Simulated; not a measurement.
# BSiH3 (singlet): one geometry, many settings, part 2 of 2

Gaussian basis; the settings change from run to run. Earlier steps stand in the parts before.

### 7 BCCD on RHF/aug-cc-pVDZ

Contents of in.yaml:

```yaml
crystal:
  periodic: [false, false, false]
  atoms:
    - {symbol: Si, position_ang: [0.000000, 0.028764, 0.511008]}
    - {symbol: B, position_ang: [0.000000, -0.129527, -1.361590]}
    - {symbol: H, position_ang: [0.000000, 1.263163, 1.346633]}
    - {symbol: H, position_ang: [0.000000, -1.163262, 1.392206]}
    - {symbol: H, position_ang: [0.000000, 0.487893, -2.373513]}
basis:
  gaussian: {orbitals: aug-cc-pVDZ}
magnetization: {spin_polarized: false}
correlation: {method: bccd, electrons: outside_noble_gas}
output: {forces: true}
```

Started as:

```bash
> dft run in.yaml --threads 1 --pin off --events-out ev --progress --plain --max-ram 2393MiB
```

Output:

```text
Functional definition: HF
  name "HF"
  cite "Fock, Z. Phys. 61, 126 (1930) doi:10.1007/BF01340294"
  parent pbe
  exchange = exact_x
  correlation = 0
759 factors; integrals over basis functions are off by at most 8.5e-4 eV
mean field evaluation 1: about -8576.5113 eV, gradient 1.3e1 eV
mean field evaluation 2: about -8576.5108 eV, gradient 1.3e1 eV
mean field evaluation 4: about -8577.6269 eV, gradient 1.3e0 eV
mean field evaluation 8: about -8577.6454 eV, gradient 6.8e-4 eV
mean field evaluation 16: about -8577.6458 eV, gradient 1.9e-1 eV
mean field evaluation 32: about -8575.0654 eV, gradient 1.5e0 eV
mean field -8577.64539088 eV, -315.2226539781 hartree, gradient 2.5e-6 eV, S^2 0.000000; 1 other end points of the search recorded, 0 dependent functions left out; unrestricted orbitals would lower it
determinant -8577.64539088 eV, -315.2226539781 hartree, with singles and doubles -8583.68814319 eV, -315.4447210295 hartree
determinant -8575.08682397 eV, -315.1286283782 hartree, with singles and doubles -8580.76436543 eV, -315.3372741786 hartree
6 core orbitals not correlated: weight in the atoms' cores, before any rotation towards them, 1.000 or more for the frozen orbitals, at most 0.000 for the correlated occupied ones
reference -8577.64539088 eV, -315.2226539781 hartree; 5, 5 occupied and 66, 66 virtual orbitals, 759 factors
second order -4.93013631 eV of doubles, -0.00000000 eV of singles
cycle   1  -5.99505593 eV  change   -1.6e-1 eV  update   2.1e-2
cycle   2  -6.00006223 eV  change   -5.0e-3 eV  update   5.5e-3
cycle   3  -6.00002865 eV  change    3.4e-5 eV  update   2.2e-3
cycle   4  -6.00005550 eV  change   -2.7e-5 eV  update   6.9e-4
cycle   5  -6.00006765 eV  change   -1.2e-5 eV  update   3.2e-4
cycle   6  -6.00000706 eV  change    6.1e-5 eV  update   1.4e-4
cycle   7  -6.00003167 eV  change   -2.5e-5 eV  update   5.3e-5
cycle   8  -6.00003488 eV  change   -3.2e-6 eV  update   1.9e-5
cycle   9  -6.00003182 eV  change    3.1e-6 eV  update   5.7e-6
cycle  10  -6.00002824 eV  change    3.6e-6 eV  update   2.5e-6
cycle  11  -6.00002694 eV  change    1.3e-6 eV  update   1.0e-6
cycle  12  -6.00002682 eV  change    1.2e-7 eV  update   4.1e-7
the calculation of the forces begins
Total energy: -8583.64541771 eV, -315.4431508968 hartree
Atom 0 at     0.000000     0.028764     0.511008 Å, force     0.000000    -1.129873     0.019439 eV/Å
Atom 1 at     0.000000    -0.129527    -1.361590 Å, force     0.000000     1.851189     1.255287 eV/Å
Atom 2 at     0.000000     1.263163     1.346633 Å, force    -0.000000     0.196124    -0.487904 eV/Å
Atom 3 at     0.000000    -1.163262     1.392206 Å, force     0.000000    -0.131029    -0.007591 eV/Å
Atom 4 at     0.000000     0.487893    -2.373513 Å, force    -0.000000    -0.786410    -0.779232 eV/Å
Dipole moment:    -0.000000    -0.039510    -0.081376 e Å
```

Run time: 7 s. Hardware: 1 thread of Arm Neoverse V1, shared host; peak memory 0.34 GiB.

From the report: correlation -6.0000 eV; largest double amplitude 0.08.

### 8 CCSD(T)/cc-pVDZ

Changes to in.yaml since step 7:

```diff
@@ -9,5 +9,5 @@
 basis:
-  gaussian: {orbitals: aug-cc-pVDZ}
-magnetization: {spin_polarized: false}
-correlation: {method: bccd, electrons: outside_noble_gas}
-output: {forces: true}
+  gaussian: {orbitals: cc-pVDZ}
+magnetization: {spin_polarized: true, initial_magnetization: 0}
+hamiltonian: {xc: {name: B3LYP}}
+correlation: {method: ccsd_t, electrons: outside_noble_gas}
```

Same command.

Output:

```text
Functional definition: B3LYP
  name "B3LYP"
  cite "Stephens, Devlin, Chabalowski & Frisch, J. Phys. Chem. 98, 11623 (1994) doi:10.1021/j100096a001"
  cite "Becke, Phys. Rev. A 38, 3098 (1988) doi:10.1103/PhysRevA.38.3098"
  cite "Lee, Yang & Parr, Phys. Rev. B 37, 785 (1988) doi:10.1103/PhysRevB.37.785"
  cite "Vosko, Wilk & Nusair, Can. J. Phys. 58, 1200 (1980) doi:10.1139/p80-159"
  parameter a0 = 0.2
  parameter ax = 0.72
  parameter ac = 0.81
  exchange = (1 - a0 - ax)*slater_x + ax*b88_x + a0*exact_x
  correlation = (1 - ac)*vwn_rpa_c + ac*lyp_c
446 factors; integrals over basis functions are off by at most 1.2e-3 eV
mean field evaluation 1: about -8598.7272 eV, gradient 9.1e0 eV
mean field evaluation 2: about -8598.8086 eV, gradient 8.9e0 eV
mean field evaluation 4: about -8599.3551 eV, gradient 4.0e0 eV
mean field evaluation 8: about -8599.5080 eV, gradient 8.9e-2 eV
mean field evaluation 16: about -8599.5081 eV, gradient 4.8e-6 eV
mean field evaluation 32: about -8599.4496 eV, gradient 4.6e-1 eV
mean field evaluation 64: about -8599.5592 eV, gradient 8.3e-2 eV
mean field -8599.56002280 eV, -316.0280018469 hartree, gradient 3.2e-6 eV, S^2 0.411726; 7 other end points of the search recorded, 0 dependent functions left out
6 core orbitals not correlated: weight in the atoms' cores, before any rotation towards them, 1.000 or more for the frozen orbitals, at most 0.000 for the correlated occupied ones
reference -8577.41522591 eV, -315.2141955713 hartree; 5, 5 occupied and 36, 36 virtual orbitals, 446 factors
second order -4.86044696 eV of doubles, -0.18747089 eV of singles
cycle   1  -5.61065678 eV  change   -5.7e-1 eV  update   7.1e-2
cycle   2  -5.84019391 eV  change   -2.3e-1 eV  update   2.8e-2
cycle   3  -5.89016088 eV  change   -5.0e-2 eV  update   1.5e-2
cycle   4  -5.89393888 eV  change   -3.8e-3 eV  update   1.0e-2
cycle   5  -5.89428914 eV  change   -3.5e-4 eV  update   8.5e-3
cycle   6  -5.89695648 eV  change   -2.7e-3 eV  update   7.5e-3
cycle   7  -5.90473840 eV  change   -7.8e-3 eV  update   6.3e-3
cycle   8  -5.91304983 eV  change   -8.3e-3 eV  update   4.5e-3
cycle   9  -5.91633419 eV  change   -3.3e-3 eV  update   2.7e-3
cycle  10  -5.91819632 eV  change   -1.9e-3 eV  update   1.9e-3
cycle  11  -5.91915984 eV  change   -9.6e-4 eV  update   8.0e-4
cycle  12  -5.91964030 eV  change   -4.8e-4 eV  update   5.0e-4
cycle  13  -5.91944059 eV  change    2.0e-4 eV  update   2.3e-4
cycle  14  -5.91939257 eV  change    4.8e-5 eV  update   8.3e-5
cycle  15  -5.91939326 eV  change   -6.8e-7 eV  update   3.1e-5
cycle  16  -5.91938986 eV  change    3.4e-6 eV  update   1.3e-5
cycle  17  -5.91938826 eV  change    1.6e-6 eV  update   5.9e-6
perturbative correction -0.23511816 eV, -0.0086404329 hartree
Total energy: -8583.56973233 eV, -315.4403695104 hartree
```

Run time: 6 s. Hardware: 1 thread of Arm Neoverse V1, shared host.

From the report: ⟨S²⟩ of the determinant 0.412 (pure singlet: 0.00); correlation -6.1545 eV; T1 0.072; largest double amplitude 0.13. The orbitals are Kohn-Sham ones, so correlation energy and T1 don't compare with those on Hartree-Fock orbitals.

### 9 CCSD(T) on RHF/def2-mTZVP

Changes to in.yaml since step 8:

```diff
@@ -9,5 +9,4 @@
 basis:
-  gaussian: {orbitals: cc-pVDZ}
-magnetization: {spin_polarized: true, initial_magnetization: 0}
-hamiltonian: {xc: {name: B3LYP}}
+  gaussian: {orbitals: def2-mTZVP}
+magnetization: {spin_polarized: false}
 correlation: {method: ccsd_t, electrons: outside_noble_gas}
```

Launched as before.

Output:

```text
Functional definition: HF
  name "HF"
  cite "Fock, Z. Phys. 61, 126 (1930) doi:10.1007/BF01340294"
  parent pbe
  exchange = exact_x
  correlation = 0
466 factors; integrals over basis functions are off by at most 1.4e-3 eV
mean field evaluation 1: about -8576.5142 eV, gradient 1.3e1 eV
mean field evaluation 2: about -8576.5153 eV, gradient 1.3e1 eV
mean field evaluation 4: about -8577.6026 eV, gradient 1.5e0 eV
mean field evaluation 8: about -8577.6211 eV, gradient 4.2e-4 eV
mean field evaluation 16: about -8577.6201 eV, gradient 1.6e-1 eV
mean field evaluation 32: about -8552.1295 eV, gradient 4.4e1 eV
mean field evaluation 64: about -8575.0377 eV, gradient 4.1e-3 eV
mean field -8577.62107918 eV, -315.2217605395 hartree, gradient 1.0e-6 eV, S^2 0.000000; 2 other end points of the search recorded, 0 dependent functions left out; unrestricted orbitals would lower it
determinant -8577.62107918 eV, -315.2217605395 hartree, with singles and doubles -8582.67796362 eV, -315.4075976150 hartree
determinant -8575.03774853 eV, -315.1268248890 hartree, with singles and doubles -8579.63892765 eV, -315.2959151031 hartree
6 core orbitals not correlated: weight in the atoms' cores, before any rotation towards them, 1.000 or more for the frozen orbitals, at most 0.000 for the correlated occupied ones
reference -8577.62107918 eV, -315.2217605395 hartree; 5, 5 occupied and 39, 39 virtual orbitals, 466 factors
second order -4.09486756 eV of doubles, -0.00000000 eV of singles
cycle   1  -5.02857976 eV  change   -1.3e-1 eV  update   2.0e-2
cycle   2  -5.04440748 eV  change   -1.6e-2 eV  update   5.4e-3
cycle   3  -5.04647327 eV  change   -2.1e-3 eV  update   1.5e-3
cycle   4  -5.04716586 eV  change   -6.9e-4 eV  update   4.0e-4
cycle   5  -5.04714881 eV  change    1.7e-5 eV  update   1.8e-4
cycle   6  -5.04720310 eV  change   -5.4e-5 eV  update   7.6e-5
cycle   7  -5.04724679 eV  change   -4.4e-5 eV  update   3.4e-5
cycle   8  -5.04725313 eV  change   -6.3e-6 eV  update   1.1e-5
perturbative correction -0.21301168 eV, -0.0078280347 hartree
Total energy: -8582.88134399 eV, -315.4150717057 hartree
```

It took 0.9 s on 1 thread of Arm Neoverse V1, shared host.

From the report: correlation -5.2603 eV; T1 0.020; largest double amplitude 0.16.

### 10 CCSD(T) on RHF/cc-pVDZ

Changes to in.yaml since step 9:

```diff
@@ -9,4 +9,4 @@
 basis:
-  gaussian: {orbitals: def2-mTZVP}
+  gaussian: {orbitals: cc-pVDZ}
 magnetization: {spin_polarized: false}
-correlation: {method: ccsd_t, electrons: outside_noble_gas}
+correlation: {method: ccsd_t, electrons: valence}
```

Same command.

Output:

```text
Functional definition: HF
  name "HF"
  cite "Fock, Z. Phys. 61, 126 (1930) doi:10.1007/BF01340294"
  parent pbe
  exchange = exact_x
  correlation = 0
446 factors; integrals over basis functions are off by at most 1.2e-3 eV
mean field evaluation 1: about -8576.5109 eV, gradient 1.3e1 eV
mean field evaluation 2: about -8576.5128 eV, gradient 1.3e1 eV
mean field evaluation 4: about -8577.5729 eV, gradient 1.6e0 eV
mean field evaluation 8: about -8577.5961 eV, gradient 5.6e-4 eV
mean field evaluation 16: about -8577.5939 eV, gradient 1.7e-1 eV
mean field evaluation 32: about -8554.0427 eV, gradient 3.2e1 eV
mean field -8577.59613279 eV, -315.2208437765 hartree, gradient 1.7e-6 eV, S^2 0.000000; 2 other end points of the search recorded, 0 dependent functions left out; unrestricted orbitals would lower it
mean field evaluation 64: about -8577.6274 eV, gradient 3.9e0 eV
determinant -8577.59613279 eV, -315.2208437765 hartree, with singles and doubles -8583.41957079 eV, -315.4348511757 hartree
determinant -8574.97728752 eV, -315.1246029880 hartree, with singles and doubles -8580.43411269 eV, -315.3251376142 hartree
6 core orbitals not correlated: weight in the atoms' cores, before any rotation towards them, 1.000 or more for the frozen orbitals, at most 0.000 for the correlated occupied ones
reference -8577.59613279 eV, -315.2208437765 hartree; 5, 5 occupied and 36, 36 virtual orbitals, 446 factors
second order -4.74548139 eV of doubles, -0.00000000 eV of singles
cycle   1  -5.82353043 eV  change   -9.2e-5 eV  update   6.6e-4
cycle   2  -5.82357870 eV  change   -4.8e-5 eV  update   4.0e-4
cycle   3  -5.82348548 eV  change    9.3e-5 eV  update   1.9e-4
cycle   4  -5.82349753 eV  change   -1.2e-5 eV  update   6.2e-5
cycle   5  -5.82356456 eV  change   -6.7e-5 eV  update   2.1e-5
cycle   6  -5.82359521 eV  change   -3.1e-5 eV  update   7.8e-6
cycle   7  -5.82359182 eV  change    3.4e-6 eV  update   4.1e-6
perturbative correction -0.21721000 eV, -0.0079823201 hartree
Total energy: -8583.63693461 eV, -315.4428391488 hartree
```

It took 0.84 s on 1 thread of Arm Neoverse V1, shared host.

From the report: correlation -6.0408 eV; T1 0.018; largest double amplitude 0.16.

### 11 All runs side by side

```tsv
level	correlated	functions	energy (eV)	time
CISDT/6-31G	outside noble gas	28	-8579.5469	1.3 s
MP2 on UHF/cc-pVDZ	outside noble gas	47	-8582.1063	1.8 s
CCSD on RHF/def2-SVP	valence	47	-8580.2908	0.72 s
HF/cc-pVDZ		47	-8578.1012	1.2 s
HF/cc-pVDZ		47	-8578.1013	2.8 s
BCCD on RHF/aug-cc-pVDZ	outside noble gas	77	-8583.6454	7 s
CCSD(T)/cc-pVDZ (on B3LYP orbitals)	outside noble gas	47	-8583.5697	6 s
CCSD(T) on RHF/def2-mTZVP	outside noble gas	50	-8582.8813	0.9 s
CCSD(T) on RHF/cc-pVDZ	valence	47	-8583.6369	0.84 s
```

### 12 Outcome

This closing draws on all 2 parts.

```
quantity                         value
    runs                             9
quickest  CCSD on RHF/def2-SVP, 0.72 s
 slowest  BCCD on RHF/aug-cc-pVDZ, 7 s
```

In words: Total energies in different bases, with other cores or another treatment of relativity can't be set against each other. BCCD on RHF/aug-cc-pVDZ took 10 times as long as CCSD on RHF/def2-SVP; the jobs differ in more than the method.
